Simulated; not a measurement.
# PF₂ (doublet): correlated methods under varied settings at a displaced geometry (v2)

What do other methods and options give for PF₂ (doublet) at this geometry, and how long do they take?

The runs use an electronic-structure code, Gaussian basis; the settings change from run to run.

20 further runs of the same task are left out: 11 that didn't finish, 9 set aside as unsound or not needed.

### 1 What is computed

The geometry is a PBE0/def2-TZVP stationary point (not a proven minimum) with its atoms shifted at random (size 0.100 Å).

3 atoms, charge 0, spin multiplicity 2.

Atoms are counted from 1 here; the program's logs count them from 0.

Bond lengths: F1–P2 1.589 Å, P2–F3 1.613 Å. Angles: F1–P2–F3 97.2°.

As a file:

```xyz
3

F     0.0984   -0.4604    1.1961
P    -0.0665    0.5796    0.0054
F     0.0101   -0.4845   -1.2049
```

### 2 HF/cc-pVDZ

The input, in.yaml:

```yaml
crystal:
  periodic: [false, false, false]
  atoms:
    - {symbol: F, position_ang: [0.098353, -0.460412, 1.196065]}
    - {symbol: P, position_ang: [-0.066521, 0.579559, 0.005447]}
    - {symbol: F, position_ang: [0.010099, -0.484462, -1.204945]}
basis:
  gaussian: {orbitals: cc-pVDZ}
magnetization: {spin_polarized: false, initial_magnetization: 1}
hamiltonian: {xc: hf}
output: {orbitals: {seedname: orbitals}}
```

Launch:

```sh
$ dft run in.yaml --threads 1 --pin off --events-out ev --progress --plain --max-ram 2393MiB
```

Standard output:

```text
Functional definition: HF
  name "HF"
  cite "Fock, Z. Phys. 61, 126 (1930) doi:10.1007/BF01340294"
  parent pbe
  exchange = exact_x
  correlation = 0
452 factors; integrals over basis functions are off by at most 5.4e-4 eV
mean field evaluation 1: about -14682.5008 eV, gradient 2.9e1 eV
mean field evaluation 2: about -14682.5419 eV, gradient 2.9e1 eV
mean field evaluation 4: about -14684.1768 eV, gradient 2.1e0 eV
mean field evaluation 8: about -14684.1975 eV, gradient 1.3e-1 eV
mean field evaluation 16: about -14623.3447 eV, gradient 1.1e2 eV
mean field -14684.19763909 eV, -539.6343099297 hartree, gradient 1.2e-5 eV, S^2 0.750000; 0 other end points of the search recorded, 0 dependent functions left out
reference -14684.19763909 eV, -539.6343099297 hartree; 17, 16 occupied and 29, 30 virtual orbitals, 452 factors
Total energy: -14684.19763909 eV, -539.6343099297 hartree
```

It took 2.1 s on 1 thread of Intel Xeon at 2.50GHz, shared host.

### 3 CASCI(9,7)/STO-3G

in.yaml, as its differences from that of step 2:

```diff
@@ -7,5 +7,5 @@
 basis:
-  gaussian: {orbitals: cc-pVDZ}
+  gaussian: {orbitals: STO-3G}
 magnetization: {spin_polarized: false, initial_magnetization: 1}
-hamiltonian: {xc: hf}
-output: {orbitals: {seedname: orbitals}}
+correlation: {active_space: {window: {electrons: 9, orbitals: 7}, fixed_orbitals: true}}
+output: {forces: true}
```

Same command.

Standard output, cut to the lines that bear on the results:

```text
Functional definition: HF
  name "HF"
  cite "Fock, Z. Phys. 61, 126 (1930) doi:10.1007/BF01340294"
  parent pbe
[...]
238 factors; integrals over basis functions are off by at most 1.3e-5 eV
[...]
mean field -14502.62378218 eV, -532.9615937636 hartree, gradient 2.6e-6 eV, S^2 0.750000; 0 other end points of the search recorded, 0 dependent functions left out
reference -14502.62378218 eV, -532.9615937636 hartree; 17, 16 occupied and 2, 3 virtual orbitals, 238 factors
state -14503.47788966 eV, -532.9929816347 hartree
[...]
Total energy: -14503.47788966 eV, -532.9929816347 hartree
Atom 0 at     0.098353    -0.460412     1.196065 Å, force     0.228340    -1.514151     1.424628 eV/Å
Atom 1 at    -0.066521     0.579559     0.005447 Å, force    -0.297231     2.311907    -0.819006 eV/Å
Atom 2 at     0.010099    -0.484462    -1.204945 Å, force     0.068891    -0.797756    -0.605621 eV/Å
Dipole moment:    -0.021373     0.189382     0.011377 e Å
```

Run time: 1.4 s. Hardware: 1 thread of Intel Xeon at 2.50GHz, shared host.

From the report: 363 determinants; active occupations 1.99, 1.99, 1.99, 1.97, 1.01, 0.02, 0.02.

### 4 CCSD on UHF/def2-SVP

The input, in.yaml:

```yaml
crystal:
  periodic: [false, false, false]
  atoms:
    - {symbol: F, position_ang: [0.098353, -0.460412, 1.196065]}
    - {symbol: P, position_ang: [-0.066521, 0.579559, 0.005447]}
    - {symbol: F, position_ang: [0.010099, -0.484462, -1.204945]}
basis:
  gaussian: {orbitals: def2-SVP, fitting: {mean_field: def2-universal-jkfit}}
magnetization: {spin_polarized: true, initial_magnetization: 1}
correlation: {method: ccsd, electrons: all}
```

Same command.

Standard output, cut to the lines that bear on the results:

```text
Functional definition: HF
  name "HF"
  cite "Fock, Z. Phys. 61, 126 (1930) doi:10.1007/BF01340294"
  parent pbe
[...]
282 factors; integrals over basis functions are off by at most 8.6e-2 eV
[...]
mean field -14676.84423051 eV, -539.3640771491 hartree, gradient 2.4e-6 eV, S^2 0.771383; 0 other end points of the search recorded, 0 dependent functions left out
reference -14676.84423051 eV, -539.3640771491 hartree; 17, 16 occupied and 29, 30 virtual orbitals, 282 factors
second order -12.94448915 eV of doubles, -0.00000000 eV of singles
cycle   1  -12.92003277 eV  change    2.4e-2 eV  update   9.2e-2
[...]
cycle   9  -13.33416609 eV  change   -3.2e-5 eV  update   2.4e-5
Total energy: -14690.17839661 eV, -539.8540987148 hartree
```

Wall time 4.5 s (1 thread of Intel Xeon at 2.50GHz, shared host).

From the report: ⟨S²⟩ of the determinant 0.771 (pure doublet: 0.75); correlation -13.3342 eV; T1 0.013; largest double amplitude 0.07.

### 5 CCSDT(Q) on UHF/STO-3G

in.yaml, as its differences from that of step 4:

```diff
@@ -7,4 +7,5 @@
 basis:
-  gaussian: {orbitals: def2-SVP, fitting: {mean_field: def2-universal-jkfit}}
+  gaussian: {orbitals: STO-3G}
 magnetization: {spin_polarized: true, initial_magnetization: 1}
-correlation: {method: ccsd, electrons: all}
+correlation: {method: ccsdt_q, electrons: outside_noble_gas}
+scf: {omitted_lower_state_checks: [cluster_reference]}
```

Same command.

Standard output, cut to the lines that bear on the results:

```text
Functional definition: HF
  name "HF"
  cite "Fock, Z. Phys. 61, 126 (1930) doi:10.1007/BF01340294"
  parent pbe
[...]
331 factors; integrals over basis functions are off by at most 4.4e-8 eV
[...]
mean field -14502.65288955 eV, -532.9626634396 hartree, gradient 1.8e-6 eV, S^2 0.754136; 0 other end points of the search recorded, 0 dependent functions left out
7 core orbitals not correlated: weight in the atoms' cores, before any rotation towards them, 1.000 or more for the frozen orbitals, at most 0.000 for the correlated occupied ones
reference -14502.65288955 eV, -532.9626634396 hartree; 10, 9 occupied and 2, 3 virtual orbitals, 331 factors
second order -1.57621512 eV of doubles, -0.00000000 eV of singles
cycle   1  -1.79198724 eV  change   -2.2e-1 eV  update   8.4e-2
[...]
cycle  14  -2.17270224 eV  change    1.3e-6 eV  update   1.7e-6
perturbative correction -0.00663439 eV, -0.0002438093 hartree
Total energy: -14504.83222618 eV, -533.0427525836 hartree
Checks for a lower state left out: cluster_reference
```

Run time: 2.9 s. Hardware: 1 thread of Intel Xeon at 2.50GHz, shared host.

From the report: ⟨S²⟩ of the determinant 0.754 (pure doublet: 0.75); correlation -2.1793 eV; T1 0.018; largest double amplitude 0.08.

### 6 CCSD on UHF/cc-pVDZ

The input, in.yaml:

```yaml
crystal:
  periodic: [false, false, false]
  atoms:
    - {symbol: F, position_ang: [0.098353, -0.460412, 1.196065]}
    - {symbol: P, position_ang: [-0.066521, 0.579559, 0.005447]}
    - {symbol: F, position_ang: [0.010099, -0.484462, -1.204945]}
basis:
  gaussian: {orbitals: cc-pVDZ}
magnetization: {spin_polarized: true, initial_magnetization: 1}
correlation: {method: ccsd, electrons: outside_noble_gas}
scf: {lower_state_search: off}
```

The command is unchanged.

Standard output, cut to the lines that bear on the results:

```text
Functional definition: HF
  name "HF"
  cite "Fock, Z. Phys. 61, 126 (1930) doi:10.1007/BF01340294"
  parent pbe
[...]
452 factors; integrals over basis functions are off by at most 5.4e-4 eV
[...]
mean field -14684.35160473 eV, -539.6399680628 hartree, gradient 2.0e-6 eV, S^2 0.772399; 0 other end points of the search recorded, 0 dependent functions left out
7 core orbitals not correlated: weight in the atoms' cores, before any rotation towards them, 1.000 or more for the frozen orbitals, at most 0.000 for the correlated occupied ones
reference -14684.35160473 eV, -539.6399680628 hartree; 10, 9 occupied and 29, 30 virtual orbitals, 452 factors
second order -12.67084379 eV of doubles, -0.00000000 eV of singles
cycle   1  -12.64971559 eV  change    2.1e-2 eV  update   9.4e-2
[...]
cycle  10  -13.07663081 eV  change   -1.7e-6 eV  update   8.5e-6
Total energy: -14697.42823554 eV, -540.1205253814 hartree
Checks for a lower state left out: stability, starts, cluster_reference, orbital_swaps, neighbouring_geometries, increment
```

Run time: 5 s. Hardware: 1 thread of Intel Xeon at 2.50GHz, shared host.

From the report: ⟨S²⟩ of the determinant 0.772 (pure doublet: 0.75); correlation -13.0766 eV; T1 0.017; largest double amplitude 0.07.

### 7 CCSDT(Q) on UHF/STO-3G

in.yaml, as its differences from that of step 6:

```diff
@@ -7,5 +7,5 @@
 basis:
-  gaussian: {orbitals: cc-pVDZ}
+  gaussian: {orbitals: STO-3G}
 magnetization: {spin_polarized: true, initial_magnetization: 1}
-correlation: {method: ccsd, electrons: outside_noble_gas}
-scf: {lower_state_search: off}
+hamiltonian: {pseudopotentials: {relativity: none}}
+correlation: {method: ccsdt_q, electrons: all, diis_vectors: 1}
```

The command is unchanged.

Standard output, cut to the lines that bear on the results:

```text
Functional definition: HF
  name "HF"
  cite "Fock, Z. Phys. 61, 126 (1930) doi:10.1007/BF01340294"
  parent pbe
[...]
331 factors; integrals over basis functions are off by at most 4.4e-8 eV
[...]
mean field -14502.65288955 eV, -532.9626634396 hartree, gradient 1.8e-6 eV, S^2 0.754136; 0 other end points of the search recorded, 0 dependent functions left out
reference -14502.65288955 eV, -532.9626634396 hartree; 17, 16 occupied and 2, 3 virtual orbitals, 331 factors
second order -1.61239060 eV of doubles, -0.00000000 eV of singles
cycle   1  -1.82471215 eV  change   -2.1e-1 eV  update   8.4e-2
[...]
cycle  29  -2.20507793 eV  change    4.0e-7 eV  update   1.1e-6
perturbative correction -0.00675002 eV, -0.0002480587 hartree
Total energy: -14504.86471750 eV, -533.0439466177 hartree
```

Wall time 13 s (1 thread of Intel Xeon at 2.50GHz, shared host); peak memory 0.26 GiB.

From the report: ⟨S²⟩ of the determinant 0.754 (pure doublet: 0.75); correlation -2.2118 eV; T1 0.014; largest double amplitude 0.08.

### 8 CASSCF(5,3)/def2-SVP

The input, in.yaml:

```yaml
crystal:
  periodic: [false, false, false]
  atoms:
    - {symbol: F, position_ang: [0.098353, -0.460412, 1.196065]}
    - {symbol: P, position_ang: [-0.066521, 0.579559, 0.005447]}
    - {symbol: F, position_ang: [0.010099, -0.484462, -1.204945]}
basis:
  gaussian: {orbitals: def2-SVP, fitting: {mean_field: def2-universal-jkfit}}
magnetization: {spin_polarized: false, initial_magnetization: 1}
correlation: {active_space: {window: {electrons: 5, orbitals: 3}}}
accuracy: high
scf: {lower_state_search: light}
```

The command is unchanged.

Standard output:

```text
Functional definition: HF
  name "HF"
  cite "Fock, Z. Phys. 61, 126 (1930) doi:10.1007/BF01340294"
  parent pbe
  exchange = exact_x
  correlation = 0
282 factors; integrals over basis functions are off by at most 8.6e-2 eV
mean field evaluation 1: about -14675.0276 eV, gradient 2.9e1 eV
mean field evaluation 2: about -14676.1349 eV, gradient 1.8e1 eV
mean field evaluation 4: about -14676.6929 eV, gradient 5.3e-1 eV
mean field -14676.69467559 eV, -539.3585811070 hartree, gradient 1.8e-8 eV, S^2 0.750000; 0 other end points of the search recorded, 0 dependent functions left out
reference -14676.69467559 eV, -539.3585811070 hartree; 17, 16 occupied and 29, 30 virtual orbitals, 282 factors
state -14676.69467559 eV, -539.3585811070 hartree
Total energy: -14676.69467559 eV, -539.3585811070 hartree
```

Wall time 3.8 s (1 thread of Intel Xeon at 2.50GHz, shared host).

From the report: 3 determinants; active occupations 2.00, 2.00, 1.00. With so small a space the active step adds no correlation: the energy is the mean field's.

### 9 CASSCF(9,7)/cc-pVDZ

The input, in.yaml:

```yaml
crystal:
  periodic: [false, false, false]
  atoms:
    - {symbol: F, position_ang: [0.098353, -0.460412, 1.196065]}
    - {symbol: P, position_ang: [-0.066521, 0.579559, 0.005447]}
    - {symbol: F, position_ang: [0.010099, -0.484462, -1.204945]}
basis:
  gaussian: {orbitals: cc-pVDZ}
magnetization: {spin_polarized: false, initial_magnetization: 1}
correlation: {active_space: {window: {electrons: 9, orbitals: 7}, states: [{multiplicity: 2, weights: [1, 1, 1]}, {multiplicity: 4, weights: [1]}], root: 1}}
accuracy: high
scf: {lower_state_search: off}
```

Launched as before.

Standard output, cut to the lines that bear on the results:

```text
Functional definition: HF
  name "HF"
  cite "Fock, Z. Phys. 61, 126 (1930) doi:10.1007/BF01340294"
  parent pbe
[...]
916 factors; integrals over basis functions are off by at most 3.0e-9 eV
[...]
mean field -14684.19785091 eV, -539.6343177140 hartree, gradient 7.4e-8 eV, S^2 0.750000; 0 other end points of the search recorded, 0 dependent functions left out
reference -14684.19785091 eV, -539.6343177140 hartree; 17, 16 occupied and 29, 30 virtual orbitals, 916 factors
state -14684.91754998 eV, -539.6607661672 hartree
state -14680.82484486 eV, -539.5103620281 hartree
state -14679.83101262 eV, -539.4738393670 hartree
state -14678.50200820 eV, -539.4249993555 hartree
Total energy: -14680.82484486 eV, -539.5103620281 hartree
Checks for a lower state left out: stability, starts, cluster_reference, orbital_swaps, neighbouring_geometries, increment
```

It took 18 s on 1 thread of Intel Xeon at 2.50GHz, shared host.

From the report: 735 determinants; active occupations (of the averaged states) 2.00, 2.00, 1.99, 1.59, 0.77, 0.51, 0.14.

### 10 CCSD(T) on ROHF/6-31G*

The input, in.yaml:

```yaml
crystal:
  periodic: [false, false, false]
  atoms:
    - {symbol: F, position_ang: [0.098353, -0.460412, 1.196065]}
    - {symbol: P, position_ang: [-0.066521, 0.579559, 0.005447]}
    - {symbol: F, position_ang: [0.010099, -0.484462, -1.204945]}
basis:
  gaussian: {orbitals: "6-31G*"}
magnetization: {spin_polarized: false, initial_magnetization: 1}
correlation: {method: ccsd_t, electrons: outside_noble_gas}
```

The command is unchanged.

Standard output, cut to the lines that bear on the results:

```text
Functional definition: HF
  name "HF"
  cite "Fock, Z. Phys. 61, 126 (1930) doi:10.1007/BF01340294"
  parent pbe
[...]
422 factors; integrals over basis functions are off by at most 8.3e-4 eV
[...]
mean field -14683.71731886 eV, -539.6166584871 hartree, gradient 7.6e-7 eV, S^2 0.750000; 0 other end points of the search recorded, 0 dependent functions left out
[...]
7 core orbitals not correlated: weight in the atoms' cores, before any rotation towards them, 1.000 or more for the frozen orbitals, at most 0.000 for the correlated occupied ones
reference -14683.71731886 eV, -539.6166584871 hartree; 10, 9 occupied and 32, 33 virtual orbitals, 422 factors
second order -11.88326166 eV of doubles, -0.07428534 eV of singles
cycle   1  -11.89095580 eV  change    6.9e-2 eV  update   9.6e-2
[...]
cycle  10  -12.28584379 eV  change   -8.9e-7 eV  update   5.8e-6
perturbative correction -0.26203348 eV, -0.0096295529 hartree
Total energy: -14696.26519614 eV, -540.0777844716 hartree
```

Wall time 9.1 s (1 thread of Intel Xeon at 2.50GHz, shared host).

From the report: correlation -12.5479 eV; T1 0.019; largest double amplitude 0.06.

### 11 The runs in one table

Where basis and cores are those of an earlier UCCSDT(Q)/cc-pVDZ run (-14697.7379 eV), and the state is the same kind, the miss against it is given.

```
                                             level         correlated  functions  energy (eV)  from UCCSDT(Q) (meV)   time
                                        HF/cc-pVDZ                            46  -14684.1976               13540.2  2.1 s
                                 CASCI(9,7)/STO-3G                            19  -14503.4779                        1.4 s
                              CCSD on UHF/def2-SVP                all         46  -14690.1784                        4.5 s
                            CCSDT(Q) on UHF/STO-3G  outside noble gas         19  -14504.8322                        2.9 s
                               CCSD on UHF/cc-pVDZ  outside noble gas         46  -14697.4282                 309.7    5 s
                            CCSDT(Q) on UHF/STO-3G                all         19  -14504.8647                         13 s
                              CASSCF(5,3)/def2-SVP                            46  -14676.6947                        3.8 s
CASSCF(9,7)/cc-pVDZ (excited root 1 of an average)                            46  -14680.8248                         18 s
                            CCSD(T) on ROHF/6-31G*  outside noble gas         49  -14696.2652                        9.1 s
```

### 12 What came out

| quantity | value |
| --- | --- |
| runs | 9 |
| quickest | CASCI(9,7)/STO-3G, 1.4 s |
| slowest | CASSCF(9,7)/cc-pVDZ (excited root 1 of an average), 18 s |

In words: Total energies in different bases, with other cores or another treatment of relativity can't be set against each other. CASSCF(9,7)/cc-pVDZ (excited root 1 of an average) took 12 times as long as CASCI(9,7)/STO-3G; the jobs differ in more than the method. Hartree-Fock, CASSCF and CASCI lack dynamic correlation by design.
